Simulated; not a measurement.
Rutile SnO₂, treated with PBE0 (PAW).

Numerical settings: plane-wave cutoff 520 eV, 6×6×8 k mesh (along the axes of the cell as run), scalar-relativistic PAW data made under PBE.

Computed at the level's own relaxed cell.

Hill averages of the elastic tensor: K = 212.2 GPa, G = 101.5 GPa. Volume 12.009 Å³/atom, mean atomic mass 50.236 u.

### Question
Work out the density, the sound velocities of a polycrystal and the elastic Debye temperature at this level.

### Answer
ρ = 1.66054 × 50.236/12.009 = 6.946 g/cm³. v_l = √[(K + 4G/3)/ρ] = 7.073 km/s and v_t = √(G/ρ) = 3.823 km/s. The mean follows from 3/v_m³ = 1/v_l³ + 2/v_t³: v_m = 4.267 km/s. Θ_D = (ħ/k_B) v_m (6π²/V)^(1/3) = 76.38 K Å s/km × 4.267 × 1.7021 Å⁻¹ = 555 K, counting all atoms of the cell.

Measured, for comparison: Voigt–Reuss–Hill shear modulus 102 GPa (temperature not stated, no zero-point or thermal correction, Hill average of measured single-crystal constants; as tabulated in Oses et al. (2018), arXiv:1811.08464). The computed 101.5 GPa lies slightly below this, by less than 1 GPa.

The program is a first-principles code.
